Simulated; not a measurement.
# BN₂+ (triplet): correlated methods under varied settings

What do other methods and options give for BN₂+ (triplet) at this geometry, and how long do they take?

Computed with an electronic-structure code, Gaussian basis. Level: the settings change from run to run.

36 further runs of the same task are left out: 12 for a known fault of the program, 12 that didn't finish, 12 set aside as unsound or not needed.

### 1 The geometry

The geometry is a PBE0/def2-TZVP stationary point (not a proven minimum) of the parent state, kept for this charge and spin.

3 atoms, charge 1, spin multiplicity 3.

Atoms are counted from 1 here; the program's logs count them from 0.

Bond lengths: B1–N2 1.314 Å, N2–N3 1.170 Å. Angles: B1–N2–N3 180.0°.

### 2 CCSD(T) on UHF/STO-3G

Contents of in.yaml:

```yaml
crystal:
  periodic: [false, false, false]
  atoms:
    - {symbol: B, position_ang: [0.000000, 0.000000, 1.266000]}
    - {symbol: N, position_ang: [0.000000, 0.000000, -0.048200]}
    - {symbol: N, position_ang: [0.000000, 0.000000, -1.217800]}
basis:
  gaussian: {orbitals: STO-3G}
total_charge: 1
magnetization: {spin_polarized: true, initial_magnetization: 2}
correlation: {method: ccsd_t, electrons: all}
scf: {omitted_lower_state_checks: [cluster_reference]}
```

On the command line:

```
dft run in.yaml --threads 1 --pin off --events-out ev --progress --plain --max-ram 2393MiB
```

The log of the run:

```text
Functional definition: HF
  name "HF"
  cite "Fock, Z. Phys. 61, 126 (1930) doi:10.1007/BF01340294"
  parent pbe
  exchange = exact_x
  correlation = 0
these checks for a lower state are left out or cut short: cluster_reference
199 factors; integrals over basis functions are off by at most 6.2e-5 eV
mean field evaluation 1: about -3573.9680 eV, gradient 1.6e1 eV
mean field evaluation 2: about -3574.0248 eV, gradient 1.6e1 eV
mean field evaluation 4: about -3577.0327 eV, gradient 3.5e0 eV
mean field evaluation 8: about -3577.4068 eV, gradient 4.4e-1 eV
mean field evaluation 16: about -3577.4353 eV, gradient 2.6e-6 eV
mean field -3577.43526649 eV, -131.4683211707 hartree, gradient 2.9e-6 eV, S^2 2.193670; 2 other end points of the search recorded, 0 dependent functions left out
reference -3577.43526649 eV, -131.4683211707 hartree; 10, 8 occupied and 5, 7 virtual orbitals, 199 factors
second order -3.39976155 eV of doubles, -0.00000000 eV of singles
cycle   1  -3.67694513 eV  change   -2.8e-1 eV  update   9.7e-2
cycle   2  -4.06350546 eV  change   -3.9e-1 eV  update   5.1e-2
cycle   3  -4.25693862 eV  change   -1.9e-1 eV  update   3.0e-2
cycle   4  -4.29474025 eV  change   -3.8e-2 eV  update   1.2e-2
cycle   5  -4.30297408 eV  change   -8.2e-3 eV  update   4.5e-3
cycle   6  -4.30522828 eV  change   -2.3e-3 eV  update   2.3e-3
cycle   7  -4.30508910 eV  change    1.4e-4 eV  update   9.0e-4
cycle   8  -4.30545266 eV  change   -3.6e-4 eV  update   3.8e-4
cycle   9  -4.30566190 eV  change   -2.1e-4 eV  update   1.3e-4
cycle  10  -4.30558981 eV  change    7.2e-5 eV  update   4.5e-5
cycle  11  -4.30559191 eV  change   -2.1e-6 eV  update   2.2e-5
perturbative correction -0.12253179 eV, -0.0045029604 hartree
Total energy: -3581.86339019 eV, -131.6310517153 hartree
Checks for a lower state left out: cluster_reference
```

Run time: 1.5 s. Hardware: 1 thread of AMD EPYC, shared host.

From the report: ⟨S²⟩ of the determinant 2.194 (pure triplet: 2.00); correlation -4.4281 eV; T1 0.039; largest double amplitude 0.10.

### 3 HF/STO-3G

in.yaml: that of step 2 with these lines changed.

```diff
@@ -10,3 +10,4 @@
 magnetization: {spin_polarized: true, initial_magnetization: 2}
-correlation: {method: ccsd_t, electrons: all}
-scf: {omitted_lower_state_checks: [cluster_reference]}
+hamiltonian: {xc: hf}
+accuracy: high
+output: {orbitals: {seedname: orbitals}}
```

The command is unchanged.

The log of the run:

```text
Functional definition: HF
  name "HF"
  cite "Fock, Z. Phys. 61, 126 (1930) doi:10.1007/BF01340294"
  parent pbe
  exchange = exact_x
  correlation = 0
252 factors; integrals over basis functions are off by at most 3.2e-8 eV
mean field evaluation 1: about -3573.9680 eV, gradient 1.6e1 eV
mean field evaluation 2: about -3574.0249 eV, gradient 1.6e1 eV
mean field evaluation 4: about -3577.0328 eV, gradient 3.5e0 eV
mean field evaluation 8: about -3577.4069 eV, gradient 4.4e-1 eV
mean field evaluation 16: about -3577.4354 eV, gradient 1.5e-8 eV
mean field evaluation 32: about -3559.6213 eV, gradient 1.5e1 eV
mean field -3577.43536690 eV, -131.4683248607 hartree, gradient 2.7e-8 eV, S^2 2.193671; 1 other end points of the search recorded, 0 dependent functions left out
reference -3577.43536690 eV, -131.4683248607 hartree; 10, 8 occupied and 5, 7 virtual orbitals, 252 factors
Total energy: -3577.43536690 eV, -131.4683248607 hartree
```

Run time: 0.4 s. Hardware: 1 thread of AMD EPYC, shared host.

From the report: ⟨S²⟩ of the determinant 2.194 (pure triplet: 2.00).

### 4 NEVPT2(8,6)/STO-3G

in.yaml: that of step 3 with these lines changed.

```diff
@@ -9,5 +9,3 @@
 total_charge: 1
-magnetization: {spin_polarized: true, initial_magnetization: 2}
-hamiltonian: {xc: hf}
-accuracy: high
-output: {orbitals: {seedname: orbitals}}
+magnetization: {spin_polarized: false, initial_magnetization: 2}
+correlation: {method: sc_nevpt2, electrons: outside_noble_gas, active_space: {window: {electrons: 8, orbitals: 6}, states: [{multiplicity: 3, weights: [1, 1, 0.5]}, {multiplicity: 5, weights: [1]}], root: 0}}
```

Same command.

The log of the run (excerpt; [...] marks lines left out):

```text
Functional definition: HF
  name "HF"
  cite "Fock, Z. Phys. 61, 126 (1930) doi:10.1007/BF01340294"
  parent pbe
[...]
250 factors; integrals over basis functions are off by at most 4.1e-8 eV
[...]
mean field -3576.94064591 eV, -131.4501441998 hartree, gradient 8.1e-6 eV, S^2 2.000000; 5 other end points of the search recorded, 0 dependent functions left out
reference -3576.94064591 eV, -131.4501441998 hartree; 10, 8 occupied and 5, 7 virtual orbitals, 250 factors
state -3577.97665834 eV, -131.4882169542 hartree
state -3577.97665832 eV, -131.4882169535 hartree
state -3572.78419266 eV, -131.2973973601 hartree
state -3577.97665834 eV, -131.4882169542 hartree; corrected -3580.46865859 eV, -131.5797962743 hartree
state -3577.97665832 eV, -131.4882169535 hartree; corrected -3580.46865857 eV, -131.5797962736 hartree
state -3572.78419266 eV, -131.2973973601 hartree; corrected -3575.33972131 eV, -131.3913113059 hartree
state -3573.54682747 eV, -131.3254236726 hartree
state -3573.54682747 eV, -131.3254236726 hartree; corrected -3576.04190118 eV, -131.4171159399 hartree
Total energy: -3580.46865859 eV, -131.5797962743 hartree
```

Run time: 0.92 s. Hardware: 1 thread of AMD EPYC, shared host.

From the report: 56 determinants; active occupations (of the averaged states) 1.97, 1.97, 1.57, 0.99, 0.75, 0.75.

### 5 NEVPT2(10,6)/cc-pVDZ

Contents of in.yaml:

```yaml
crystal:
  periodic: [false, false, false]
  atoms:
    - {symbol: B, position_ang: [0.000000, 0.000000, 1.266000]}
    - {symbol: N, position_ang: [0.000000, 0.000000, -0.048200]}
    - {symbol: N, position_ang: [0.000000, 0.000000, -1.217800]}
basis:
  gaussian: {orbitals: cc-pVDZ}
total_charge: 1
magnetization: {spin_polarized: false, initial_magnetization: 2}
correlation: {method: sc_nevpt2, electrons: outside_noble_gas, active_space: {window: {electrons: 10, orbitals: 6}, states: [{multiplicity: 3, weights: [1, 1, 1]}], root: 1}}
scf: {lower_state_search: light}
```

Same command.

The log of the run (excerpt; [...] marks lines left out):

```text
Functional definition: HF
  name "HF"
  cite "Fock, Z. Phys. 61, 126 (1930) doi:10.1007/BF01340294"
  parent pbe
[...]
755 factors; integrals over basis functions are off by at most 1.3e-7 eV
[...]
mean field -3622.99387348 eV, -133.1425690970 hartree, gradient 6.3e-6 eV, S^2 2.000000; 8 other end points of the search recorded, 0 dependent functions left out
reference -3622.99387348 eV, -133.1425690970 hartree; 10, 8 occupied and 32, 34 virtual orbitals, 755 factors
state -3621.41503332 eV, -133.0845477911 hartree
state -3616.71690049 eV, -132.9118945941 hartree
state -3615.76332706 eV, -132.8768514170 hartree
state -3621.41503332 eV, -133.0845477911 hartree; corrected -3630.97831504 eV, -133.4359919121 hartree
state -3616.71690049 eV, -132.9118945941 hartree; corrected -3623.73879687 eV, -133.1699445266 hartree
state -3615.76332706 eV, -132.8768514170 hartree; corrected -3623.12636324 eV, -133.1474380056 hartree
state -3622.86436882 eV, -133.1378098886 hartree
[...]
state -3622.86179975 eV, -133.1377154770 hartree
state -3615.49481586 eV, -132.8669838124 hartree
state -3615.36432523 eV, -132.8621883701 hartree
state -3622.86179975 eV, -133.1377154770 hartree; corrected -3631.40947991 eV, -133.4518369291 hartree
state -3615.49481586 eV, -132.8669838124 hartree; corrected -3623.09421959 eV, -133.1462567484 hartree
state -3615.36432523 eV, -132.8621883701 hartree; corrected -3624.02859133 eV, -133.1805942765 hartree
state -3622.86179975 eV, -133.1377154770 hartree; corrected -3631.40947991 eV, -133.4518369291 hartree
state -3615.49481586 eV, -132.8669838124 hartree; corrected -3623.09421959 eV, -133.1462567484 hartree
state -3615.36432523 eV, -132.8621883701 hartree; corrected -3624.02859133 eV, -133.1805942765 hartree
WARN: 2 active orbitals are nearly empty or full. The corrections depend on them more than the energy does, and are more stable in an active space without them
WARN: the results are in doubt because another end's mean lies 0.058 eV lower, and its corrected mean 0.230 eV higher
Total energy: -3623.09421959 eV, -133.1462567484 hartree
In doubt: another end's mean lies 0.058 eV lower, and its corrected mean 0.230 eV higher
```

It took 11 s on 1 thread of AMD EPYC, shared host.

From the report: 16 determinants; active occupations (of the averaged states) 2.00, 2.00, 1.67, 1.67, 1.67, 1.00. Mind the lines of doubt at the end of the log.

### 6 BCCD(T) on ROHF/STO-3G

Contents of in.yaml:

```yaml
crystal:
  periodic: [false, false, false]
  atoms:
    - {symbol: B, position_ang: [0.000000, 0.000000, 1.266000]}
    - {symbol: N, position_ang: [0.000000, 0.000000, -0.048200]}
    - {symbol: N, position_ang: [0.000000, 0.000000, -1.217800]}
basis:
  gaussian: {orbitals: STO-3G, point_charges: [{charge: -1.00, position_ang: [4.634, -0.810, -0.110]}]}
total_charge: 1
magnetization: {spin_polarized: false, initial_magnetization: 2}
correlation: {method: bccd_t, electrons: all}
```

Launched as before.

The log of the run (excerpt; [...] marks lines left out):

```text
Functional definition: HF
  name "HF"
  cite "Fock, Z. Phys. 61, 126 (1930) doi:10.1007/BF01340294"
  parent pbe
[...]
199 factors; integrals over basis functions are off by at most 6.2e-5 eV
[...]
mean field -3579.95693898 eV, -131.5609909255 hartree, gradient 3.3e-6 eV, S^2 2.000000; 6 other end points of the search recorded, 0 dependent functions left out
[...]
determinant -3579.95693898 eV, -131.5609909255 hartree, with singles and doubles -3584.74537699 eV, -131.7369627767 hartree
determinant -3579.90282814 eV, -131.5590023889 hartree, with singles and doubles -3584.68484327 eV, -131.7347382034 hartree
determinant -3579.95693898 eV, -131.5609909255 hartree, with singles and doubles -3584.74641840 eV, -131.7370010477 hartree
determinant -3579.90282814 eV, -131.5590023889 hartree, with singles and doubles -3584.68593659 eV, -131.7347783822 hartree
[...]
reference -3579.95693898 eV, -131.5609909255 hartree; 10, 8 occupied and 5, 7 virtual orbitals, 199 factors
second order -3.97241832 eV of doubles, -0.15503258 eV of singles
cycle   1  -4.78506892 eV  change    4.4e-3 eV  update   2.8e-2
[...]
cycle  10  -4.77888420 eV  change    6.1e-6 eV  update   1.3e-5
perturbative correction -0.15318430 eV, -0.0056294193 hartree
Total energy: -3584.88900748 eV, -131.7422410997 hartree
```

Wall time 2.3 s (1 thread of AMD EPYC, shared host).

From the report: correlation -4.9321 eV; largest double amplitude 0.10.

### 7 BCCD on UHF/STO-3G

Contents of in.yaml:

```yaml
crystal:
  periodic: [false, false, false]
  atoms:
    - {symbol: B, position_ang: [0.000000, 0.000000, 1.266000]}
    - {symbol: N, position_ang: [0.000000, 0.000000, -0.048200]}
    - {symbol: N, position_ang: [0.000000, 0.000000, -1.217800]}
basis:
  gaussian: {orbitals: STO-3G}
total_charge: 1
magnetization: {spin_polarized: true, initial_magnetization: 2}
correlation: {method: bccd, electrons: outside_noble_gas}
```

The command is unchanged.

The log of the run (excerpt; [...] marks lines left out):

```text
Functional definition: HF
  name "HF"
  cite "Fock, Z. Phys. 61, 126 (1930) doi:10.1007/BF01340294"
  parent pbe
[...]
199 factors; integrals over basis functions are off by at most 6.2e-5 eV
[...]
mean field -3577.43526649 eV, -131.4683211707 hartree, gradient 2.9e-6 eV, S^2 2.193670; 2 other end points of the search recorded, 0 dependent functions left out
3 core orbitals not correlated: weight in the atoms' cores, before any rotation towards them, 1.000 or more for the frozen orbitals, at most 0.000 for the correlated occupied ones
reference -3577.43526649 eV, -131.4683211707 hartree; 7, 5 occupied and 5, 7 virtual orbitals, 199 factors
second order -3.37696594 eV of doubles, -0.00000000 eV of singles
cycle   1  -3.73506344 eV  change   -3.6e-1 eV  update   9.7e-2
[...]
cycle  14  -4.24125890 eV  change   -6.4e-6 eV  update   4.1e-6
WARN: the results are in doubt because among natural orbitals full CI differs from the method by -0.130 eV
Total energy: -3581.67652539 eV, -131.6241845605 hartree
In doubt: among natural orbitals full CI differs from the method by -0.130 eV
```

Run time: 1.7 s. Hardware: 1 thread of AMD EPYC, shared host.

From the report: ⟨S²⟩ of the determinant 2.194 (pure triplet: 2.00); correlation -4.2413 eV; largest double amplitude 0.10. The program marks this result as in doubt; its last lines say why.

### 8 CASSCF(6,5)/cc-pVDZ

Contents of in.yaml:

```yaml
crystal:
  periodic: [false, false, false]
  atoms:
    - {symbol: B, position_ang: [0.000000, 0.000000, 1.266000]}
    - {symbol: N, position_ang: [0.000000, 0.000000, -0.048200]}
    - {symbol: N, position_ang: [0.000000, 0.000000, -1.217800]}
basis:
  gaussian: {orbitals: cc-pVDZ, fitting: {mean_field: def2-universal-jkfit}}
total_charge: 1
magnetization: {spin_polarized: false, initial_magnetization: 2}
correlation: {active_space: {window: {electrons: 6, orbitals: 5}}}
accuracy: high
```

The command is unchanged.

The log of the run:

```text
Functional definition: HF
  name "HF"
  cite "Fock, Z. Phys. 61, 126 (1930) doi:10.1007/BF01340294"
  parent pbe
  exchange = exact_x
  correlation = 0
229 factors; integrals over basis functions are off by at most 3.8e-2 eV
mean field evaluation 1: about -3619.3027 eV, gradient 3.0e1 eV
mean field evaluation 2: about -3621.6547 eV, gradient 2.1e1 eV
mean field evaluation 4: about -3622.9640 eV, gradient 3.2e0 eV
mean field evaluation 8: about -3622.9921 eV, gradient 8.1e-9 eV
mean field evaluation 16: about -3622.9753 eV, gradient 8.3e-1 eV
mean field evaluation 32: about -3619.4547 eV, gradient 8.0e0 eV
mean field -3622.99205140 eV, -133.1425021366 hartree, gradient 8.1e-9 eV, S^2 2.000000; 8 other end points of the search recorded, 0 dependent functions left out
reference -3622.99205140 eV, -133.1425021366 hartree; 10, 8 occupied and 32, 34 virtual orbitals, 229 factors
state -3624.21381552 eV, -133.1874011399 hartree
Total energy: -3624.21381552 eV, -133.1874011399 hartree
```

Run time: 3.7 s. Hardware: 1 thread of AMD EPYC, shared host.

From the report: 100 determinants; active occupations 1.98, 1.92, 1.02, 1.00, 0.08.

### 9 CISD/cc-pVDZ

Contents of in.yaml:

```yaml
crystal:
  periodic: [false, false, false]
  atoms:
    - {symbol: B, position_ang: [0.000000, 0.000000, 1.266000]}
    - {symbol: N, position_ang: [0.000000, 0.000000, -0.048200]}
    - {symbol: N, position_ang: [0.000000, 0.000000, -1.217800]}
basis:
  gaussian: {orbitals: cc-pVDZ}
total_charge: 1
magnetization: {spin_polarized: false, initial_magnetization: 2}
correlation: {active_space: {ras: {orbitals: [5, 2, 32], electrons: 12, max_holes: 2, max_particles: 2}, fixed_orbitals: true}}
output: {forces: true}
```

Launched as before.

The log of the run (excerpt; [...] marks lines left out):

```text
Functional definition: HF
  name "HF"
  cite "Fock, Z. Phys. 61, 126 (1930) doi:10.1007/BF01340294"
  parent pbe
[...]
409 factors; integrals over basis functions are off by at most 1.0e-3 eV
[...]
mean field -3622.99383756 eV, -133.1425677770 hartree, gradient 9.0e-6 eV, S^2 2.000000; 8 other end points of the search recorded, 0 dependent functions left out
reference -3622.99383756 eV, -133.1425677770 hartree; 10, 8 occupied and 32, 34 virtual orbitals, 409 factors
state -3631.71262615 eV, -133.4629773479 hartree
[...]
Total energy: -3631.71262615 eV, -133.4629773479 hartree
Atom 0 at     0.000000     0.000000     1.266000 Å, force    -0.000000    -0.000000     3.249139 eV/Å
Atom 1 at     0.000000     0.000000    -0.048200 Å, force     0.000000    -0.000000    -6.694399 eV/Å
Atom 2 at     0.000000     0.000000    -1.217800 Å, force    -0.000000     0.000000     3.445260 eV/Å
Dipole moment:    -0.000000     0.000000     0.647181 e Å
```

Run time: 17 s. Hardware: 1 thread of AMD EPYC, shared host.

From the report: 58,542 determinants.

### 10 BCCD(T)/cc-pVDZ

in.yaml: that of step 9 with these lines changed.

```diff
@@ -10,3 +10,4 @@
 magnetization: {spin_polarized: false, initial_magnetization: 2}
-correlation: {active_space: {ras: {orbitals: [5, 2, 32], electrons: 12, max_holes: 2, max_particles: 2}, fixed_orbitals: true}}
+hamiltonian: {xc: {name: r2SCAN}}
+correlation: {method: bccd_t, electrons: all}
 output: {forces: true}
```

The command is unchanged.

The log of the run (excerpt; [...] marks lines left out):

```text
Functional definition: r2SCAN
  name "r2SCAN"
  cite "Furness, Kaplan, Ning, Perdew & Sun, J. Phys. Chem. Lett. 11, 8208 (2020) doi:10.1021/acs.jpclett.0c02405"
  cite "Furness, Kaplan, Ning, Perdew & Sun, J. Phys. Chem. Lett. 11, 9248 (2020) doi:10.1021/acs.jpclett.0c03077"
  parent r2scan
[...]
409 factors; integrals over basis functions are off by at most 1.0e-3 eV
[...]
mean field -3640.49436437 eV, -133.7857002747 hartree, gradient 1.4e-6 eV, S^2 2.000000; 4 other end points of the search recorded, 0 dependent functions left out
[...]
reference -3622.56594018 eV, -133.1268428381 hartree; 10, 8 occupied and 32, 34 virtual orbitals, 409 factors
second order -9.93075279 eV of doubles, -0.49636560 eV of singles
cycle   1  -9.57623008 eV  change    8.5e-1 eV  update   1.1e-1
[...]
cycle  16  -10.09416048 eV  change    2.2e-7 eV  update   8.0e-7
perturbative correction -0.45552335 eV, -0.0167401743 hartree
[...]
Total energy: -3633.11562401 eV, -133.5145365680 hartree
Atom 0 at     0.000000     0.000000     1.266000 Å, force    -0.000000     0.000000     3.689026 eV/Å
Atom 1 at     0.000000     0.000000    -0.048200 Å, force    -0.000000     0.000000    -4.559482 eV/Å
Atom 2 at     0.000000     0.000000    -1.217800 Å, force    -0.000000    -0.000000     0.870455 eV/Å
Dipole moment:     0.000000    -0.000000     0.616613 e Å
```

Run time: 37 s. Hardware: 1 thread of AMD EPYC, shared host; peak memory 0.25 GiB.

From the report: correlation -10.5497 eV; largest double amplitude 0.07.

### 11 The runs in one table

 † marks a result that the program doubts.

```
                                                level         correlated  functions  energy (eV)    time
                                CCSD(T) on UHF/STO-3G                all         15   -3581.8634   1.5 s
                                            HF/STO-3G                            15   -3577.4354   0.4 s
       NEVPT2(8,6)/STO-3G (lowest root of an average)  outside noble gas         15   -3580.4687  0.92 s
NEVPT2(10,6)/cc-pVDZ (excited root 1 of an average) †  outside noble gas         42   -3623.0942    11 s
       BCCD(T) on ROHF/STO-3G (beside a point charge)                all         15   -3584.8890   2.3 s
                                 BCCD on UHF/STO-3G †  outside noble gas         15   -3581.6765   1.7 s
                                  CASSCF(6,5)/cc-pVDZ                            42   -3624.2138   3.7 s
                                         CISD/cc-pVDZ            valence         42   -3631.7126    17 s
                 BCCD(T)/cc-pVDZ (on r2SCAN orbitals)                all         42   -3633.1156    37 s
```

### 12 Results

| quantity | value |
| --- | --- |
| runs | 9 |
| quickest | HF/STO-3G, 0.4 s |
| slowest | BCCD(T)/cc-pVDZ (on r2SCAN orbitals), 37 s |

In words: Total energies in different bases, with other cores or another treatment of relativity can't be set against each other. BCCD(T)/cc-pVDZ (on r2SCAN orbitals) took 93 times as long as HF/STO-3G; the jobs differ in more than the method.
